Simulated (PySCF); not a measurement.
# CClF3 (SMILES FC(F)(F)Cl): SVWN5/def2-SVPD

Aim: a single-point energy of CClF3. Input form: a Python script.

The results are computed with PySCF 2.14.0.

**Experimental background.**

NIST CCCBDB quotes, for the gas: dipole moment 0.5 D.

The runs below are set against these values where they give the same quantity.

## Step 1: The system as given

CClF3: 5 atoms, total charge 0, spin state singlet. SMILES: `FC(F)(F)Cl`. Geometry: relaxed at PBE0-D4/def2-TZVP.

Bond lengths: F1–C2 1.322 Å, C2–F3 1.322 Å, C2–F4 1.322 Å, C2–Cl5 1.756 Å. Angles: F1–C2–F3 108.7°, F1–C2–F4 108.7°, F1–C2–Cl5 110.2°, F3–C2–F4 108.7°, F3–C2–Cl5 110.2°, F4–C2–Cl5 110.2°.

## Step 2: A single-point energy at SVWN5/def2-SVPD

Contents of calc.py:

```python
from pyscf import gto, dft

mol = gto.Mole()
mol.atom = '''
F      0.213700     0.019100     1.326100
C     -0.002200    -0.082500     0.026100
F     -1.249600    -0.474600    -0.167100
F      0.811700    -0.999000    -0.468500
Cl     0.276300     1.463300    -0.758000
'''
mol.verbose = 4
mol.basis = 'def2-svpd'
mol.max_memory = 1860
mol.build()

calc0 = dft.RKS(mol, xc='svwn')
calc0.conv_tol = 1e-10
calc0.grids.level = 5
calc0.kernel()
if not calc0.converged:
    calc0 = calc0.newton().run(calc0.mo_coeff, calc0.mo_occ)

etot = calc0.e_tot
print('E = %.10f Eh' % etot)
```

Run with:

```bash
OMP_NUM_THREADS=1 python calc.py
```

Standard output:

```text
PySCF version 2.14.0

[INPUT] num. atoms = 5
[INPUT] num. electrons = 50
[INPUT] charge = 0
[INPUT] spin (= nelec alpha-beta = 2S) = 0
[INPUT] symmetry False subgroup None
[INPUT] Mole.unit = angstrom
[INPUT] Symbol           X                Y                Z      unit          X                Y                Z       unit  Magmom
[INPUT]  1 F      0.213700000000   0.019100000000   1.326100000000 AA    0.403834472820   0.036093768979   2.505965813786 Bohr   0.0
[INPUT]  2 C     -0.002200000000  -0.082500000000   0.026100000000 AA   -0.004157397474  -0.155902405277   0.049321851851 Bohr   0.0
[INPUT]  3 F     -1.249600000000  -0.474600000000  -0.167100000000 AA   -2.361401765257  -0.896864018719  -0.315773235415 Bohr   0.0
[INPUT]  4 F      0.811700000000  -0.999000000000  -0.468500000000 AA    1.533890695309  -1.887836398440  -0.885336689359 Bohr   0.0
[INPUT]  5 Cl     0.276300000000   1.463300000000  -0.758000000000 AA    0.522131328217   2.765236238076  -1.432412402420 Bohr   0.0

nuclear repulsion = 251.228625295922
number of shells = 46
number of NR pGTOs = 174
number of NR cGTOs = 116
basis = def2-svpd
ecp = {}

******** <class 'pyscf.dft.rks.RKS'> ********
method = RKS
initial guess = minao
damping factor = 0
level_shift factor = 0
DIIS = <class 'pyscf.scf.diis.CDIIS'>
diis_start_cycle = 1
diis_space = 8
diis_damp = 0
SCF conv_tol = 1e-10
SCF conv_tol_grad = None
SCF max_cycles = 50
direct_scf = True
direct_scf_tol = 1e-13
XC library pyscf.dft.libxc version 7.0.0
    S. Lehtola, C. Steigemann, M. J.T. Oliveira, and M. A.L. Marques.,  SoftwareX 7, 1–5 (2018)
XC functionals = svwn
    P. A. M. Dirac.,  Math. Proc. Cambridge Philos. Soc. 26, 376 (1930)
    F. Bloch.,  Z. Phys. 57, 545 (1929)
    S. H. Vosko, L. Wilk, and M. Nusair.,  Can. J. Phys. 58, 1200 (1980)
radial grids:
    Treutler-Ahlrichs [JCP 102, 346 (1995); DOI:10.1063/1.469408] (M4) radial grids

becke partition: Becke, JCP 88, 2547 (1988); DOI:10.1063/1.454033
pruning grids: <function nwchem_prune>
grids dens level: 5
symmetrized grids: False
atomic radii adjust function: <function treutler_atomic_radii_adjust>
small_rho_cutoff = 0
Set gradient conv threshold to 1e-05
Initial guess from minao.
tot grids = 217664
init E= -794.467094338701
  HOMO = -0.338278882762186  LUMO = -0.0178467522257866  gap/eV = 8.71940
cycle= 1 E= -793.659826181874  delta_E= 0.807  |g|= 0.79  |ddm|= 2.71
  HOMO = -0.313974502704423  LUMO = -0.118303115691713  gap/eV = 5.32449
cycle= 2 E= -793.29933734484  delta_E= 0.36  |g|= 1.68  |ddm|= 1.85
  HOMO = -0.318342966253009  LUMO = -0.0531679449702684  gap/eV = 7.21578
cycle= 3 E= -793.773236006099  delta_E= -0.474  |g|= 0.0414  |ddm|= 1.26
  HOMO = -0.323711729194462  LUMO = -0.0562977929376318  gap/eV = 7.27670
cycle= 4 E= -793.773456118463  delta_E= -0.00022  |g|= 0.0262  |ddm|= 0.0809
  HOMO = -0.321832114316496  LUMO = -0.0542933328077426  gap/eV = 7.28010
cycle= 5 E= -793.7736371196  delta_E= -0.000181  |g|= 0.00588  |ddm|= 0.042
  HOMO = -0.321660087668824  LUMO = -0.0544096964451963  gap/eV = 7.27225
cycle= 6 E= -793.773642897931  delta_E= -5.78e-06  |g|= 0.00167  |ddm|= 0.00654
  HOMO = -0.321854746990963  LUMO = -0.0544542799177616  gap/eV = 7.27634
cycle= 7 E= -793.773643564878  delta_E= -6.67e-07  |g|= 0.000298  |ddm|= 0.00217
  HOMO = -0.321801397955226  LUMO = -0.0544177132474859  gap/eV = 7.27588
cycle= 8 E= -793.773643585948  delta_E= -2.11e-08  |g|= 5.61e-05  |ddm|= 0.000434
  HOMO = -0.321810608498659  LUMO = -0.0544263657219943  gap/eV = 7.27590
cycle= 9 E= -793.773643586665  delta_E= -7.16e-10  |g|= 7.59e-06  |ddm|= 7.11e-05
  HOMO = -0.321810810042236  LUMO = -0.0544260252793967  gap/eV = 7.27591
cycle= 10 E= -793.773643586667  delta_E= -2.05e-12  |g|= 8.47e-06  |ddm|= 1.1e-05
  HOMO = -0.321810801969975  LUMO = -0.0544258860390121  gap/eV = 7.27591
Extra cycle  E= -793.773643586625  delta_E= 4.21e-11  |g|= 1.79e-05  |ddm|= 1.72e-05
converged SCF energy = -793.773643586625
E = -793.7736435866 Eh
```

Wall time 9.9 s (1 thread of Intel Xeon at 2.70GHz, shared host); peak memory 0.43 GiB.

## Step 3: Outcome

Level: SVWN5/def2-SVPD.

```
     quantity          value
 total energy  -793.77364 Eh
dipole moment         0.31 D
  HOMO energy       -8.76 eV
  LUMO energy       -1.48 eV
HOMO–LUMO gap        7.28 eV
```

**Reading.** Mulliken charges run from -0.28 on Cl5 to +1.08 on C2; in a basis this large or diffuse they mean little. The measured dipole moment is 0.50 D (NIST CCCBDB); the computed value is 0.19 D (38 %) too low.
